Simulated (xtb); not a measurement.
xtb input (GFN2-xTB):

```bash
xtb mol.xyz --gfn 2 --sp --chrg -1 --uhf 0
```
mol.xyz:
```
2

C     -0.00000000    -0.00000000    -0.62581265
N      0.00000000     0.00000000     0.53641084
```

Output:

```
           -------------------------------------------------
          |                Calculation Setup                |
           -------------------------------------------------

           -------------------------------------------------
          |                 G F N 2 - x T B                 |
           -------------------------------------------------

        Reference                      10.1021/acs.jctc.8b01176
      * Hamiltonian:
        H0-scaling (s, p, d)           1.850000    2.230000    2.230000
        zeta-weighting                 0.500000
      * Dispersion:
        s8                             2.700000
        a1                             0.520000
        a2                             5.000000
        s9                             5.000000
      * Repulsion:
        kExp                           1.500000    1.000000
        rExp                           1.000000
      * Coulomb:
        alpha                          2.000000
        third order                    shell-resolved
        anisotropic                    true
        a3                             3.000000
        a5                             4.000000
        cn-shift                       1.200000
        cn-exp                         4.000000
        max-rad                        5.000000

          ...................................................
          :                      SETUP                      :
          :.................................................:
          :  # basis functions                   8          :
          :  # atomic orbitals                   8          :
          :  # shells                            4          :
          :  # electrons                        10          :
          :  max. iterations                   250          :
          :  Hamiltonian                  GFN2-xTB          :
          :  restarted?                      false          :
          :  GBSA solvation                  false          :
          :  PC potential                    false          :
          :  electronic temp.          300.0000000     K    :
          :  accuracy                    1.0000000          :
          :  -> integral cutoff          0.2500000E+02      :
          :  -> integral neglect         0.1000000E-07      :
          :  -> SCF convergence          0.1000000E-05 Eh   :
          :  -> wf. convergence          0.1000000E-03 e    :
          :  Broyden damping             0.4000000          :
          :  net charge                         -1          :
          :  unpaired electrons                  0          :
          ...................................................

 iter      E             dE          RMSdq      gap      omega  full diag
   1     -5.1834729 -0.518347E+01  0.115E+01    4.88       0.0  T
   2     -5.1827734  0.699532E-03  0.821E+00    4.72       1.0  T
   3     -5.1707447  0.120287E-01  0.456E+00    4.65       1.0  T
   4     -5.2010748 -0.303301E-01  0.734E-01    4.64       1.0  T
   5     -5.2009895  0.852601E-04  0.310E-01    4.69       1.0  T
   6     -5.2011505 -0.160980E-03  0.238E-02    4.69       3.0  T
   7     -5.2011509 -0.423292E-06  0.134E-02    4.69       5.3  T
   8     -5.2011510 -0.281865E-07  0.889E-04    4.69      79.6  T
   9     -5.2011510 -0.119524E-08  0.459E-04    4.69     153.9  T

   *** convergence criteria satisfied after 9 iterations ***

         #    Occupation            Energy/Eh            Energy/eV
      -------------------------------------------------------------
         1        2.0000           -0.2775476              -7.5525
         2        2.0000           -0.1344276              -3.6580
         3        2.0000           -0.0865131              -2.3541
         4        2.0000           -0.0865131              -2.3541
         5        2.0000            0.0044314               0.1206 (HOMO)
         6                          0.1767030               4.8083 (LUMO)
         7                          0.1767030               4.8083
         8                          1.1969711              32.5712
      -------------------------------------------------------------
                  HL-Gap            0.1722716 Eh            4.6877 eV
             Fermi-level            0.0905672 Eh            2.4645 eV

 SCC (total)                   0 d,  0 h,  0 min,  0.001 sec
 SCC setup                      ...        0 min,  0.000 sec ( 11.768%)
 Dispersion                     ...        0 min,  0.000 sec (  1.936%)
 classical contributions        ...        0 min,  0.000 sec (  1.586%)
 integral evaluation            ...        0 min,  0.000 sec (  7.669%)
 iterations                     ...        0 min,  0.001 sec ( 57.311%)
 molecular gradient             ...        0 min,  0.000 sec (  9.916%)
 printout                       ...        0 min,  0.000 sec (  9.285%)

         :::::::::::::::::::::::::::::::::::::::::::::::::::::
         ::                     SUMMARY                     ::
         :::::::::::::::::::::::::::::::::::::::::::::::::::::
         :: total energy              -5.110757443374 Eh    ::
         :: gradient norm              0.118012447344 Eh/a0 ::
         :: HOMO-LUMO gap              4.687748910241 eV    ::
         ::.................................................::
         :: SCC energy                -5.201150966249 Eh    ::
         :: -> isotropic ES            0.197109164317 Eh    ::
         :: -> anisotropic ES          0.004728660613 Eh    ::
         :: -> anisotropic XC          0.010511544497 Eh    ::
         :: -> dispersion             -0.000475204726 Eh    ::
         :: repulsion energy           0.090393522876 Eh    ::
         :: add. restraining           0.000000000000 Eh    ::
         :: total charge              -1.000000000000 e     ::
         :::::::::::::::::::::::::::::::::::::::::::::::::::::

           -------------------------------------------------
          |                Property Printout                |
           -------------------------------------------------

    * Orbital Energies and Occupations

         #    Occupation            Energy/Eh            Energy/eV
      -------------------------------------------------------------
         1        2.0000           -0.2775476              -7.5525
         2        2.0000           -0.1344276              -3.6580
         3        2.0000           -0.0865131              -2.3541
         4        2.0000           -0.0865131              -2.3541
         5        2.0000            0.0044314               0.1206 (HOMO)
         6                          0.1767030               4.8083 (LUMO)
         7                          0.1767030               4.8083
         8                          1.1969711              32.5712
      -------------------------------------------------------------
                  HL-Gap            0.1722716 Eh            4.6877 eV
             Fermi-level            0.0905672 Eh            2.4645 eV

     #   Z          covCN         q      C6AA      α(0)
     1   6 C        0.910    -0.384    49.583    11.784
     2   7 N        0.910    -0.616    37.120     8.812

 Mol. C6AA /au·bohr⁶  :        171.767307
 Mol. C8AA /au·bohr⁸  :       4401.596229
 Mol. α(0) /au        :         20.595858

Wiberg/Mayer (AO) data.
largest (>0.10) Wiberg bond orders for each atom

 ---------------------------------------------------------------------------
     #   Z sym  total        # sym  WBO       # sym  WBO       # sym  WBO
 ---------------------------------------------------------------------------
     1   6 C    2.850 --     2 N    2.850
     2   7 N    2.850 --     1 C    2.850
 ---------------------------------------------------------------------------

Topologies differ in total number of bonds
Note: The following floating-point exceptions are signalling: IEEE_DENORMAL
normal termination of xtb
Writing topology from bond orders to xtbtopo.mol

molecular dipole:
                 x           y           z       tot (Debye)
 q only:        0.000       0.000      -0.170
   full:        0.000       0.000      -0.078       0.198
molecular quadrupole (traceless):
                xx          xy          yy          xz          yz          zz
 q only:        0.585       0.000       0.585       0.000       0.000      -1.170
  q+dip:        0.854       0.000       0.854       0.000       0.000      -1.709
   full:        1.600       0.000       1.600       0.000       0.000      -3.200

           -------------------------------------------------
          | TOTAL ENERGY               -5.110757443374 Eh   |
          | GRADIENT NORM               0.118012447344 Eh/α |
          | HOMO-LUMO GAP               4.687748910241 eV   |
           -------------------------------------------------

------------------------------------------------------------------------
------------------------------------------------------------------------
 total:
 SCF:
```

This state (charge -1, singlet) is run at the relaxed geometry of the species with charge 0 and multiplicity 2.
